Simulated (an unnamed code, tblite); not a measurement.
**The cluster CoCl₂: rung by rung**

How do method and basis change the picture of the cluster CoCl₂ (doublet)?

Method: as each input shows; program: unnamed code, Gaussian basis.

The runs, in order: GFN1-xTB, GFN2-xTB, PBE-D4/def2-TZVP, r2SCAN-D4/def2-TZVP, B2PLYP/def2-TZVP, ωB97X-V/def2-TZVP, revPBE-D4/def2-TZVP, BLYP-D4/def2-TZVP, HSE06-D4/def2-TZVP, PBE-D4/def2-SVP, PBE0-D4/def2-SVP, HF/STO-3G, HF/6-31G, B3LYP-D4/6-31G, PBE0-D4/def2-TZVPD, PBE-D4/def2-TZVPD, r2SCAN-D4/def2-TZVPD, CCSD(T)/def2-TZVPP, MP2/def2-TZVP, RPA/def2-TZVP.

4 further runs of the same task are left out: 1 that didn't finish, 3 set aside as unsound or not needed. Runs told in other sessions of the task aren't counted.

### 1 The geometry

The doublet was relaxed beforehand with PBE0-D4/def2-TZVP. At that level it is the lowest of the isomers that a small search found.

3 atoms, charge 0, spin multiplicity 2.

Bond lengths: Co1–Cl2 2.079 Å, Co1–Cl3 2.079 Å. Angles: Cl2–Co1–Cl3 179.7°.

No spin-orbit coupling is included.

PBE0-D4/def2-TZVP was run before; its log isn't repeated, and its numbers join the tables.

### 2 GFN1-xTB

Tight binding, by tblite at 300 K electronic temperature and without a spin-polarisation term:

```python
tblite.interface.Calculator('GFN1-xTB', numbers, positions, charge=0, uhf=1).singlepoint()
```

Energy -326.5501 eV.

### 3 GFN2-xTB

Tight binding, by tblite at 300 K electronic temperature and without a spin-polarisation term:

```python
tblite.interface.Calculator('GFN2-xTB', numbers, positions, charge=0, uhf=1).singlepoint()
```

Energy -346.8525 eV.

### 4 PBE-D4/def2-TZVP

start.molden holds the orbitals of an earlier run on this state, given as this run's starting guess.

in.yaml

```yaml
crystal:
  periodic: [false, false, false]
  atoms:
    - {symbol: Co, position_ang: [0.000728, -0.002986, 0.002845]}
    - {symbol: Cl, position_ang: [1.938270, -0.213039, -0.722032]}
    - {symbol: Cl, position_ang: [-1.938998, 0.216015, 0.719187]}
basis:
  gaussian: {orbitals: def2-TZVP, initial_orbitals: start.molden}
magnetization: {spin_polarized: true, initial_magnetization: 1}
hamiltonian: {xc: pbe, dispersion: d4}
scf: {omitted_lower_state_checks: [starts]}
output: {forces: true, orbitals: {seedname: orbitals}}
```

Run with:

```
$ dft run in.yaml --threads 4 --pin off --events-out ev --progress --plain --max-ram 3916MiB
```

Standard output:

```text
Functional definition: PBE
  name "PBE"
  cite "Perdew, Burke & Ernzerhof, Phys. Rev. Lett. 77, 3865 (1996) doi:10.1103/PhysRevLett.77.3865"
  parent pbe
  parameter kappa = 0.804
  parameter beta = 0.06672455060314922
  exchange = pbe_x(kappa = kappa, mu = beta*pi^2/3)
  correlation = pbe_c(beta = beta)
these checks for a lower state are left out or cut short: starts
966 factors; their error is unknown
mean field evaluation 1: about -62658.6043 eV, gradient 9.8e0 eV
mean field evaluation 2: about -62658.9216 eV, gradient 7.9e-1 eV
mean field evaluation 4: about -62658.9138 eV, gradient 2.2e-2 eV
mean field evaluation 8: about -62658.9138 eV, gradient 1.3e-5 eV
mean field evaluation 16: about -62658.9242 eV, gradient 6.1e-2 eV
mean field evaluation 32: about -62658.9244 eV, gradient 5.0e-1 eV
mean field -62658.92650375 eV, -2302.6730772670 hartree, gradient 1.5e-8 eV, S^2 1.656418; 1 other end points of the search recorded, 0 dependent functions left out
the calculation of the forces begins
reference -62658.92654248 eV, -2302.6730786904 hartree; 31, 30 occupied and 88, 89 virtual orbitals, 966 factors
Total energy: -62658.99508312 eV, -2302.6755975125 hartree
Atom 0 at     0.000728    -0.002986     0.002845 Å, force    -0.000704     0.002289    -0.002112 eV/Å
Atom 1 at     1.938270    -0.213039    -0.722032 Å, force    -0.187433     0.019636     0.070857 eV/Å
Atom 2 at    -1.938998     0.216015     0.719187 Å, force     0.188138    -0.021925    -0.068746 eV/Å
Dipole moment:     0.000132    -0.001751     0.001815 e Å
Checks for a lower state left out: starts
```

Run time: 20 s. Hardware: 4 threads of Arm Neoverse V1, shared host.

HOMO -6.59 eV, LUMO -6.49 eV (over both spins); ⟨S²⟩ 1.656 (pure: 0.75); the next solution that the search met lies 0.013 eV higher. Doubts: spin contamination.

### 5 r2SCAN-D4/def2-TZVP

in.yaml: that of step 4 with these lines changed.

```diff
@@ -9,4 +9,4 @@
 magnetization: {spin_polarized: true, initial_magnetization: 1}
-hamiltonian: {xc: pbe, dispersion: d4}
+hamiltonian: {xc: r2scan, dispersion: d4}
 scf: {omitted_lower_state_checks: [starts]}
-output: {forces: true, orbitals: {seedname: orbitals}}
+output: {orbitals: {seedname: orbitals}}
```

The command is unchanged.

Standard output, cut to the lines that bear on the results:

```text
Functional definition: r2SCAN
  name "r2SCAN"
  cite "Furness, Kaplan, Ning, Perdew & Sun, J. Phys. Chem. Lett. 11, 8208 (2020) doi:10.1021/acs.jpclett.0c02405"
  cite "Furness, Kaplan, Ning, Perdew & Sun, J. Phys. Chem. Lett. 11, 9248 (2020) doi:10.1021/acs.jpclett.0c03077"
  parent r2scan
[...]
966 factors; their error is unknown
[...]
mean field -62673.53955429 eV, -2303.2100969694 hartree, gradient 2.3e-6 eV, S^2 1.755255; 1 other end points of the search recorded, 0 dependent functions left out
reference -62673.53956725 eV, -2303.2100974454 hartree; 31, 30 occupied and 88, 89 virtual orbitals, 966 factors
Total energy: -62673.55457202 eV, -2303.2106488608 hartree
Checks for a lower state left out: starts
```

Run time: 39 s. Hardware: 4 threads of Arm Neoverse V1, shared host.

From the report: HOMO -7.09 eV, LUMO -6.43 eV (over both spins); ⟨S²⟩ 1.755 (pure: 0.75). Doubts: spin contamination.

### 6 B2PLYP/def2-TZVP

in.yaml: that of step 5 with these lines changed.

```diff
@@ -9,4 +9,3 @@
 magnetization: {spin_polarized: true, initial_magnetization: 1}
-hamiltonian: {xc: r2scan, dispersion: d4}
+hamiltonian: {xc: {name: B2PLYP}}
 scf: {omitted_lower_state_checks: [starts]}
-output: {orbitals: {seedname: orbitals}}
```

Launched as before.

Standard output, cut to the lines that bear on the results:

```text
Functional definition: B2PLYP
  name "B2PLYP"
  cite "Grimme, J. Chem. Phys. 124, 034108 (2006) doi:10.1063/1.2148954"
  cite "Becke, Phys. Rev. A 38, 3098 (1988) doi:10.1103/PhysRevA.38.3098"
  cite "Lee, Yang & Parr, Phys. Rev. B 37, 785 (1988) doi:10.1103/PhysRevB.37.785"
[...]
863 factors; integrals over basis functions are off by at most 9.3e-4 eV
[...]
mean field -62654.29269204 eV, -2302.5027878276 hartree, gradient 1.4e-8 eV, S^2 1.757726; 1 other end points of the search recorded, 0 dependent functions left out
15 core orbitals not correlated: weight in the atoms' cores, before any rotation towards them, 1.000 or more for the frozen orbitals, at most 0.000 for the correlated occupied ones
reference -62654.29283760 eV, -2302.5027931769 hartree; 16, 15 occupied and 88, 89 virtual orbitals, 863 factors
second order -28.53853104 eV of doubles, -0.00000000 eV of singles
Total energy: -62661.99824099 eV, -2302.7859615283 hartree
Checks for a lower state left out: starts
```

It took 34 s on 4 threads of Arm Neoverse V1, shared host.

From the report: ⟨S²⟩ 1.758 (pure: 0.75); the next solution that the search met lies 0.110 eV higher. Doubts: spin contamination.

### 7 ωB97X-V/def2-TZVP

in.yaml: that of step 6 with these lines changed.

```diff
@@ -9,3 +9,4 @@
 magnetization: {spin_polarized: true, initial_magnetization: 1}
-hamiltonian: {xc: {name: B2PLYP}}
+hamiltonian: {xc: {name: wB97X-V}}
 scf: {omitted_lower_state_checks: [starts]}
+output: {orbitals: {seedname: orbitals}}
```

Same command.

Standard output, cut to the lines that bear on the results:

```text
Functional definition: wB97X-V
  name "wB97X-V"
  cite "Mardirossian & Head-Gordon, Phys. Chem. Chem. Phys. 16, 9904 (2014) doi:10.1039/C3CP54374A"
  cite "Becke, J. Chem. Phys. 107, 8554 (1997) doi:10.1063/1.475007"
  cite "Vydrov & Van Voorhis, J. Chem. Phys. 133, 244103 (2010) doi:10.1063/1.3521275"
[...]
      + integral(e_c_pw_opposite_spin*poly(b97_u_opposite, cos0, cos1)) + vv10(b, c)
[...]
863 factors; integrals over basis functions are off by at most 9.3e-4 eV
153 factors; integrals over basis functions are off by at most 6.0e-5 eV
[...]
mean field -62667.13728920 eV, -2302.9748180669 hartree, gradient 3.1e-6 eV, S^2 1.717108; 1 other end points of the search recorded, 0 dependent functions left out
reference -62667.13728756 eV, -2302.9748180065 hartree; 31, 30 occupied and 88, 89 virtual orbitals, 863 factors
Total energy: -62667.13728756 eV, -2302.9748180065 hartree
Checks for a lower state left out: starts
```

It took 99 s on 4 threads of Arm Neoverse V1, shared host; peak memory 0.57 GiB.

From the report: HOMO -11.24 eV, LUMO -3.02 eV (over both spins); ⟨S²⟩ 1.717 (pure: 0.75); the next solution that the search met lies 0.012 eV higher. Doubts: spin contamination.

### 8 revPBE-D4/def2-TZVP

in.yaml: that of step 7 with these lines changed.

```diff
@@ -9,3 +9,3 @@
 magnetization: {spin_polarized: true, initial_magnetization: 1}
-hamiltonian: {xc: {name: wB97X-V}}
+hamiltonian: {xc: {name: revPBE}, dispersion: d4}
 scf: {omitted_lower_state_checks: [starts]}
```

Same command.

Standard output, cut to the lines that bear on the results:

```text
Functional definition: revPBE
  name "revPBE"
  cite "Zhang & Yang, Phys. Rev. Lett. 80, 890 (1998) doi:10.1103/PhysRevLett.80.890"
  cite "Perdew, Burke & Ernzerhof, Phys. Rev. Lett. 77, 3865 (1996) doi:10.1103/PhysRevLett.77.3865"
[...]
966 factors; their error is unknown
[...]
mean field -62668.27295964 eV, -2303.0165531856 hartree, gradient 8.4e-6 eV, S^2 1.692360; 1 other end points of the search recorded, 0 dependent functions left out
reference -62668.27300782 eV, -2303.0165549564 hartree; 31, 30 occupied and 88, 89 virtual orbitals, 966 factors
Total energy: -62668.42898194 eV, -2303.0222868995 hartree
Checks for a lower state left out: starts
```

It took 13 s on 4 threads of Arm Neoverse V1, shared host.

Report: HOMO -6.46 eV, LUMO -6.41 eV (over both spins); ⟨S²⟩ 1.692 (pure: 0.75); the next solution that the search met lies 0.001 eV higher. Doubts: spin contamination.

### 9 BLYP-D4/def2-TZVP

in.yaml: that of step 8 with these lines changed.

```diff
@@ -9,3 +9,3 @@
 magnetization: {spin_polarized: true, initial_magnetization: 1}
-hamiltonian: {xc: {name: revPBE}, dispersion: d4}
+hamiltonian: {xc: {name: BLYP}, dispersion: d4}
 scf: {omitted_lower_state_checks: [starts]}
```

Launched as before.

Standard output, cut to the lines that bear on the results:

```text
Functional definition: BLYP
  name "BLYP"
  cite "Becke, Phys. Rev. A 38, 3098 (1988) doi:10.1103/PhysRevA.38.3098"
  cite "Lee, Yang & Parr, Phys. Rev. B 37, 785 (1988) doi:10.1103/PhysRevB.37.785"
[...]
966 factors; their error is unknown
[...]
mean field -62677.70367012 eV, -2303.3631254035 hartree, gradient 1.4e-6 eV, S^2 1.634693; 1 other end points of the search recorded, 0 dependent functions left out
reference -62677.70398282 eV, -2303.3631368949 hartree; 31, 30 occupied and 88, 89 virtual orbitals, 966 factors
Total energy: -62677.84810217 eV, -2303.3684331834 hartree
Checks for a lower state left out: starts
```

Run time: 14 s. Hardware: 4 threads of Arm Neoverse V1, shared host.

Report: HOMO -6.54 eV, LUMO -6.31 eV (over both spins); ⟨S²⟩ 1.635 (pure: 0.75); the next solution that the search met lies 0.031 eV higher. Doubts: spin contamination.

### 10 HSE06-D4/def2-TZVP

in.yaml: that of step 9 with these lines changed.

```diff
@@ -9,3 +9,3 @@
 magnetization: {spin_polarized: true, initial_magnetization: 1}
-hamiltonian: {xc: {name: BLYP}, dispersion: d4}
+hamiltonian: {xc: hse06, dispersion: d4}
 scf: {omitted_lower_state_checks: [starts]}
```

Same command.

Standard output, cut to the lines that bear on the results:

```text
Functional definition: HSE06
  name "HSE06"
  cite "Heyd, Scuseria & Ernzerhof, J. Chem. Phys. 118, 8207 (2003) doi:10.1063/1.1564060"
  cite "Krukau, Vydrov, Izmaylov & Scuseria, J. Chem. Phys. 125, 224106 (2006) doi:10.1063/1.2404663"
  cite "Heyd & Scuseria, J. Chem. Phys. 120, 7274 (2004) doi:10.1063/1.1668634"
  cite "Ernzerhof & Perdew, J. Chem. Phys. 109, 3313 (1998) doi:10.1063/1.476928"
  cite "Perdew, Burke & Ernzerhof, Phys. Rev. Lett. 77, 3865 (1996) doi:10.1103/PhysRevLett.77.3865"
  parent pbe
[...]
  # The whole range is PBE's own exchange, as in plane waves. The composition of these papers is wPBEh.
[...]
863 factors; integrals over basis functions are off by at most 9.3e-4 eV
57 factors; integrals over basis functions are off by at most 1.0e-6 eV
[...]
mean field -62660.10714445 eV, -2302.7164650124 hartree, gradient 4.9e-6 eV, S^2 1.756477; 0 other end points of the search recorded, 0 dependent functions left out
reference -62660.10718187 eV, -2302.7164663878 hartree; 31, 30 occupied and 88, 89 virtual orbitals, 863 factors
Total energy: -62660.16356460 eV, -2302.7185384146 hartree
Checks for a lower state left out: starts
```

Wall time 18 s (4 threads of Arm Neoverse V1, shared host).

From the report: HOMO -8.48 eV, LUMO -5.66 eV (over both spins); ⟨S²⟩ 1.756 (pure: 0.75). Doubts: spin contamination.

### 11 PBE-D4/def2-SVP

in.yaml: that of step 10 with these lines changed.

```diff
@@ -7,5 +7,5 @@
 basis:
-  gaussian: {orbitals: def2-TZVP, initial_orbitals: start.molden}
+  gaussian: {orbitals: def2-SVP, initial_orbitals: start.molden}
 magnetization: {spin_polarized: true, initial_magnetization: 1}
-hamiltonian: {xc: hse06, dispersion: d4}
+hamiltonian: {xc: pbe, dispersion: d4}
 scf: {omitted_lower_state_checks: [starts]}
```

Same command.

Standard output:

```text
Functional definition: PBE
  name "PBE"
  cite "Perdew, Burke & Ernzerhof, Phys. Rev. Lett. 77, 3865 (1996) doi:10.1103/PhysRevLett.77.3865"
  parent pbe
  parameter kappa = 0.804
  parameter beta = 0.06672455060314922
  exchange = pbe_x(kappa = kappa, mu = beta*pi^2/3)
  correlation = pbe_c(beta = beta)
these checks for a lower state are left out or cut short: starts
776 factors; their error is unknown
mean field evaluation 1: about -62644.1822 eV, gradient 7.7e0 eV
mean field evaluation 2: about -62644.5594 eV, gradient 8.0e-1 eV
mean field evaluation 4: about -62644.5322 eV, gradient 7.3e-2 eV
mean field evaluation 8: about -62644.5326 eV, gradient 3.0e-5 eV
mean field evaluation 16: about -62644.5437 eV, gradient 2.7e-3 eV
mean field -62644.54365810 eV, -2302.1445174385 hartree, gradient 3.0e-6 eV, S^2 1.696107; 1 other end points of the search recorded, 0 dependent functions left out
reference -62644.54370708 eV, -2302.1445192385 hartree; 31, 30 occupied and 36, 37 virtual orbitals, 776 factors
Total energy: -62644.61224773 eV, -2302.1470380607 hartree
Checks for a lower state left out: starts
```

Run time: 6.5 s. Hardware: 4 threads of Arm Neoverse V1, shared host.

From the report: HOMO -6.25 eV, LUMO -6.02 eV (over both spins); ⟨S²⟩ 1.696 (pure: 0.75); the next solution that the search met lies 0.011 eV higher. Doubts: spin contamination.

### 12 PBE0-D4/def2-SVP

in.yaml: that of step 11 with these lines changed.

```diff
@@ -9,3 +9,3 @@
 magnetization: {spin_polarized: true, initial_magnetization: 1}
-hamiltonian: {xc: pbe, dispersion: d4}
+hamiltonian: {xc: pbe0, dispersion: d4}
 scf: {omitted_lower_state_checks: [starts]}
```

The command is unchanged.

Standard output, cut to the lines that bear on the results:

```text
Functional definition: PBE0
  name "PBE0"
  cite "Adamo & Barone, J. Chem. Phys. 110, 6158 (1999) doi:10.1063/1.478522"
  cite "Perdew, Burke & Ernzerhof, Phys. Rev. Lett. 77, 3865 (1996) doi:10.1103/PhysRevLett.77.3865"
  parent pbe
[...]
660 factors; integrals over basis functions are off by at most 7.4e-4 eV
[...]
mean field -62646.62408857 eV, -2302.2209718481 hartree, gradient 2.6e-6 eV, S^2 1.753778; 0 other end points of the search recorded, 0 dependent functions left out
reference -62646.62412431 eV, -2302.2209731615 hartree; 31, 30 occupied and 36, 37 virtual orbitals, 660 factors
Total energy: -62646.68299027 eV, -2302.2231364456 hartree
Checks for a lower state left out: starts
```

Run time: 8.5 s. Hardware: 4 threads of Arm Neoverse V1, shared host.

Report: HOMO -8.65 eV, LUMO -4.93 eV (over both spins); ⟨S²⟩ 1.754 (pure: 0.75). Doubts: spin contamination.

### 13 HF/STO-3G

in.yaml: that of step 12 with these lines changed.

```diff
@@ -7,5 +7,5 @@
 basis:
-  gaussian: {orbitals: def2-SVP, initial_orbitals: start.molden}
+  gaussian: {orbitals: STO-3G}
 magnetization: {spin_polarized: true, initial_magnetization: 1}
-hamiltonian: {xc: pbe0, dispersion: d4}
+hamiltonian: {xc: hf}
 scf: {omitted_lower_state_checks: [starts]}
```

The command is unchanged.

Standard output, cut to the lines that bear on the results:

```text
Functional definition: HF
  name "HF"
  cite "Fock, Z. Phys. 61, 126 (1930) doi:10.1007/BF01340294"
  parent pbe
[...]
342 factors; integrals over basis functions are off by at most 5.5e-4 eV
[...]
a density is far from that of the atoms, so the factors are made again for it
357 factors; integrals over basis functions are off by at most 2.3e-5 eV
mean field -61922.34947751 eV, -2275.6043708225 hartree, gradient 9.8e-7 eV, S^2 2.363757; 0 other end points of the search recorded, 0 dependent functions left out
reference -61922.34947751 eV, -2275.6043708225 hartree; 31, 30 occupied and 5, 6 virtual orbitals, 357 factors
Total energy: -61922.34947751 eV, -2275.6043708225 hartree
Checks for a lower state left out: starts
```

Run time: 3.3 s. Hardware: 4 threads of Arm Neoverse V1, shared host.

HOMO -6.21 eV, LUMO 2.56 eV (over both spins); ⟨S²⟩ 2.364 (pure: 0.75). Doubts: spin contamination.

### 14 HF/6-31G

in.yaml: that of step 13 with these lines changed.

```diff
@@ -7,3 +7,3 @@
 basis:
-  gaussian: {orbitals: STO-3G}
+  gaussian: {orbitals: 6-31G}
 magnetization: {spin_polarized: true, initial_magnetization: 1}
```

Launched as before.

Standard output:

```text
Functional definition: HF
  name "HF"
  cite "Fock, Z. Phys. 61, 126 (1930) doi:10.1007/BF01340294"
  parent pbe
  exchange = exact_x
  correlation = 0
these checks for a lower state are left out or cut short: starts
564 factors; integrals over basis functions are off by at most 2.5e-4 eV
mean field evaluation 1: about -62582.6308 eV, gradient 2.8e1 eV
mean field evaluation 2: about -62582.8465 eV, gradient 2.8e1 eV
mean field evaluation 4: about -62588.9667 eV, gradient 9.2e0 eV
mean field evaluation 8: about -62589.6864 eV, gradient 2.4e-1 eV
mean field evaluation 16: about -62590.0108 eV, gradient 2.0e0 eV
mean field evaluation 32: about -62591.5121 eV, gradient 9.7e-2 eV
mean field evaluation 64: about -62591.5087 eV, gradient 8.1e-2 eV
mean field evaluation 96: about -62591.5981 eV, gradient 1.8e-1 eV
mean field -62591.60968783 eV, -2300.1992299109 hartree, gradient 7.4e-6 eV, S^2 1.753995; 3 other end points of the search recorded, 0 dependent functions left out
reference -62591.60968783 eV, -2300.1992299109 hartree; 31, 30 occupied and 24, 25 virtual orbitals, 564 factors
Total energy: -62591.60968783 eV, -2300.1992299109 hartree
Checks for a lower state left out: starts
```

Run time: 2.7 s. Hardware: 4 threads of Arm Neoverse V1, shared host.

Report: HOMO -12.33 eV, LUMO -0.42 eV (over both spins); ⟨S²⟩ 1.754 (pure: 0.75); the next solution that the search met lies 1.923 eV higher. Doubts: spin contamination.

### 15 B3LYP-D4/6-31G

in.yaml: that of step 14 with these lines changed.

```diff
@@ -9,3 +9,3 @@
 magnetization: {spin_polarized: true, initial_magnetization: 1}
-hamiltonian: {xc: hf}
+hamiltonian: {xc: {name: B3LYP}, dispersion: d4}
 scf: {omitted_lower_state_checks: [starts]}
```

Launched as before.

Standard output, cut to the lines that bear on the results:

```text
Functional definition: B3LYP
  name "B3LYP"
  cite "Stephens, Devlin, Chabalowski & Frisch, J. Phys. Chem. 98, 11623 (1994) doi:10.1021/j100096a001"
  cite "Becke, Phys. Rev. A 38, 3098 (1988) doi:10.1103/PhysRevA.38.3098"
  cite "Lee, Yang & Parr, Phys. Rev. B 37, 785 (1988) doi:10.1103/PhysRevB.37.785"
  cite "Vosko, Wilk & Nusair, Can. J. Phys. 58, 1200 (1980) doi:10.1139/p80-159"
[...]
564 factors; integrals over basis functions are off by at most 2.5e-4 eV
[...]
mean field -62668.81099098 eV, -2303.0363254728 hartree, gradient 2.4e-7 eV, S^2 1.752213; 0 other end points of the search recorded, 0 dependent functions left out
reference -62668.81122501 eV, -2303.0363340733 hartree; 31, 30 occupied and 24, 25 virtual orbitals, 564 factors
Total energy: -62668.92459746 eV, -2303.0405004339 hartree
Checks for a lower state left out: starts
```

Wall time 20 s (4 threads of Arm Neoverse V1, shared host).

HOMO -8.62 eV, LUMO -5.27 eV (over both spins); ⟨S²⟩ 1.752 (pure: 0.75). Doubts: spin contamination.

### 16 PBE0-D4/def2-TZVPD

in.yaml: that of step 15 with these lines changed.

```diff
@@ -7,5 +7,5 @@
 basis:
-  gaussian: {orbitals: 6-31G}
+  gaussian: {orbitals: def2-TZVPD, initial_orbitals: start.molden}
 magnetization: {spin_polarized: true, initial_magnetization: 1}
-hamiltonian: {xc: {name: B3LYP}, dispersion: d4}
+hamiltonian: {xc: pbe0, dispersion: d4}
 scf: {omitted_lower_state_checks: [starts]}
```

The command is unchanged.

Standard output:

```text
Functional definition: PBE0
  name "PBE0"
  cite "Adamo & Barone, J. Chem. Phys. 110, 6158 (1999) doi:10.1063/1.478522"
  cite "Perdew, Burke & Ernzerhof, Phys. Rev. Lett. 77, 3865 (1996) doi:10.1103/PhysRevLett.77.3865"
  parent pbe
  parameter a = 0.25
  parameter kappa = 0.804
  parameter beta = 0.06672455060314922
  exchange = (1 - a)*pbe_x(kappa = kappa, mu = beta*pi^2/3) + a*exact_x
  correlation = pbe_c(beta = beta)
these checks for a lower state are left out or cut short: starts
1181 factors; their error is unknown
mean field evaluation 1: about -62660.4350 eV, gradient 5.7e0 eV
mean field evaluation 2: about -62660.4895 eV, gradient 1.1e-1 eV
mean field evaluation 4: about -62660.7201 eV, gradient 3.3e-4 eV
mean field evaluation 8: about -62660.7201 eV, gradient 1.2e-5 eV
mean field -62660.72008530 eV, -2302.7389901732 hartree, gradient 1.9e-6 eV, S^2 1.756690; 0 other end points of the search recorded, 0 dependent functions left out
reference -62660.72013342 eV, -2302.7389919415 hartree; 31, 30 occupied and 109, 110 virtual orbitals, 1181 factors
Total energy: -62660.77899938 eV, -2302.7411552257 hartree
Checks for a lower state left out: starts
```

Wall time 23 s (4 threads of Arm Neoverse V1, shared host); peak memory 0.69 GiB.

HOMO -8.96 eV, LUMO -5.33 eV (over both spins); ⟨S²⟩ 1.757 (pure: 0.75). Doubts: spin contamination.

(Continued in part 2 of 2.)
